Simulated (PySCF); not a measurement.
# CF (SMILES [C]F): UCAM-B3LYP/cc-pVTZ

What is the vertical doublet–quartet gap of CF at UCAM-B3LYP/cc-pVTZ? The job is set up through a Python script.

Program for the calculation: PySCF 2.14.0.

4 further runs of the same task are left out: 4 set aside as unsound or not needed. Runs told in other sessions of the task aren't counted.

**1. The molecule**

The species is CF (2 atoms), meant as a doublet with charge 0. SMILES: `[C]F`. The shape is that of a GFN2-xTB optimisation.

Bond lengths: C1–F2 1.274 Å.

**2. A single-point energy at UCAM-B3LYP/cc-pVTZ**

File job.py:

```python
# CF
from pyscf import gto, dft

mol = gto.M(
    atom='''
C        0.000000       0.000000       0.000000
F        0.000000       0.000000       1.274400
''',
    max_memory=1860,
    charge=0,
    basis='cc-pvtz',
    spin=1,
    verbose=4,
)

mf = dft.UKS(mol, xc='cam-b3lyp')
mf.grids.level = 5
mf.conv_tol = 1e-10
mf.kernel()
if not mf.converged:
    mf = mf.newton().run(mf.mo_coeff, mf.mo_occ)

e_final = mf.e_tot
print('E(%s) = %.9f' % ('CAM-B3LYP', e_final))
```

Started as:

```bash
$ OMP_NUM_THREADS=1 python job.py
```

Output:

```text
PySCF version 2.14.0

[INPUT] num. atoms = 2
[INPUT] num. electrons = 15
[INPUT] charge = 0
[INPUT] spin (= nelec alpha-beta = 2S) = 1
[INPUT] symmetry False subgroup None
[INPUT] Mole.unit = angstrom
[INPUT] Symbol           X                Y                Z      unit          X                Y                Z       unit  Magmom
[INPUT]  1 C      0.000000000000   0.000000000000   0.000000000000 AA    0.000000000000   0.000000000000   0.000000000000 Bohr   0.0
[INPUT]  2 F      0.000000000000   0.000000000000   1.274400000000 AA    0.000000000000   0.000000000000   2.408266973146 Bohr   0.0

nuclear repulsion = 22.4227631745763
number of shells = 18
number of NR pGTOs = 84
number of NR cGTOs = 60
basis = cc-pvtz
ecp = {}

******** <class 'pyscf.dft.uks.UKS'> ********
method = UKS
initial guess = minao
damping factor = 0
level_shift factor = 0
DIIS = <class 'pyscf.scf.diis.CDIIS'>
diis_start_cycle = 1
diis_space = 8
diis_damp = 0
SCF conv_tol = 1e-10
SCF conv_tol_grad = None
SCF max_cycles = 50
direct_scf = True
direct_scf_tol = 1e-13
number electrons alpha = 8  beta = 7
XC library pyscf.dft.libxc version 7.0.0
    S. Lehtola, C. Steigemann, M. J.T. Oliveira, and M. A.L. Marques.,  SoftwareX 7, 1–5 (2018)
XC functionals = cam-b3lyp
    T. Yanai, D. P. Tew, and N. C. Handy.,  Chem. Phys. Lett. 393, 51 (2004)
radial grids:
    Treutler-Ahlrichs [JCP 102, 346 (1995); DOI:10.1063/1.469408] (M4) radial grids

becke partition: Becke, JCP 88, 2547 (1988); DOI:10.1063/1.454033
pruning grids: <function nwchem_prune>
grids dens level: 5
symmetrized grids: False
atomic radii adjust function: <function treutler_atomic_radii_adjust>
small_rho_cutoff = 0
Set gradient conv threshold to 1e-05
tot grids = 86856
init E= -137.848056048912

[... the frontier-level lines of each cycle are left out ...]



cycle= 1 E= -137.757414987233  delta_E= 0.0906  |g|= 0.298  |ddm|= 0.894
cycle= 2 E= -137.74112043156  delta_E= 0.0163  |g|= 0.413  |ddm|= 0.294
cycle= 3 E= -137.791106681614  delta_E= -0.05  |g|= 0.0496  |ddm|= 0.15
cycle= 4 E= -137.791887264401  delta_E= -0.000781  |g|= 0.00807  |ddm|= 0.0274
cycle= 5 E= -137.791965273407  delta_E= -7.8e-05  |g|= 0.00219  |ddm|= 0.0144
cycle= 6 E= -137.791971080476  delta_E= -5.81e-06  |g|= 0.000595  |ddm|= 0.00387
cycle= 7 E= -137.791971504969  delta_E= -4.24e-07  |g|= 0.000139  |ddm|= 0.000901
cycle= 8 E= -137.791971537237  delta_E= -3.23e-08  |g|= 4.3e-05  |ddm|= 0.000206
cycle= 9 E= -137.791971540409  delta_E= -3.17e-09  |g|= 1.02e-05  |ddm|= 6.81e-05
cycle= 10 E= -137.791971540622  delta_E= -2.12e-10  |g|= 2e-06  |ddm|= 1.77e-05
cycle= 11 E= -137.79197154063  delta_E= -8.01e-12  |g|= 4.57e-07  |ddm|= 3.43e-06
Extra cycle  E= -137.79197154063  delta_E= -4.26e-13  |g|= 3.5e-07  |ddm|= 7.4e-07
converged SCF energy = -137.79197154063  <S^2> = 0.75365286  2S+1 = 2.0036495
E(CAM-B3LYP) = -137.791971541
```

Run time: 8.1 s. Hardware: 1 thread of Arm Neoverse V1, shared host; peak memory 0.29 GiB.

**3. The quartet**

File job.py:

```python
from pyscf import gto, dft

molecule = gto.Mole()
molecule.atom = [
    ('C', (0.000000, 0.000000, 0.000000)),
    ('F', (0.000000, 0.000000, 1.274400)),
]
molecule.max_memory = 1860
molecule.verbose = 3
molecule.basis = 'cc-pvtz'
molecule.charge = 0
molecule.spin = 3
molecule.build()

ks = dft.UKS(molecule, xc='cam-b3lyp')
ks.conv_tol = 1e-10
ks.grids.level = 5
ks.kernel()
if not ks.converged:
    ks = ks.newton().run(ks.mo_coeff, ks.mo_occ)

e_tot = ks.e_tot
print(f'total energy: {e_tot:.8f} hartree')
```

Started as:

```bash
$ OMP_NUM_THREADS=1 python job.py
```

Output:

```text
WARN: HOMO -0.079648104863366 >= LUMO -0.39826529649187

converged SCF energy = -137.654256975613  <S^2> = 3.7529041  2S+1 = 4.0014518
total energy: -137.65425698 hartree
```

Wall time 7.2 s (1 thread of Arm Neoverse V1, shared host); peak memory 0.29 GiB.

**4. Results**

Level: UCAM-B3LYP/cc-pVTZ.

| quantity | value |
| --- | --- |
| doublet: total energy | -137.79197 Eh |
| doublet: dipole moment | 0.74 D |
| doublet: HOMO energy (highest over α and β) | -7.73 eV |
| doublet: LUMO energy (lowest over α and β) | -1.37 eV |
| doublet: ⟨S²⟩ | 0.754 |
| quartet: total energy | -137.65426 Eh |
| quartet: dipole moment | 0.49 D |
| quartet: HOMO energy (highest over α and β) | -8.17 eV |
| quartet: LUMO energy (lowest over α and β) | -4.92 eV |
| quartet: ⟨S²⟩ | 3.753 |
| vertical energy of the quartet above the doublet | 3.747 eV |

What this shows: At this shape the quartet lies 3.75 eV (362 kJ/mol) above the doublet.
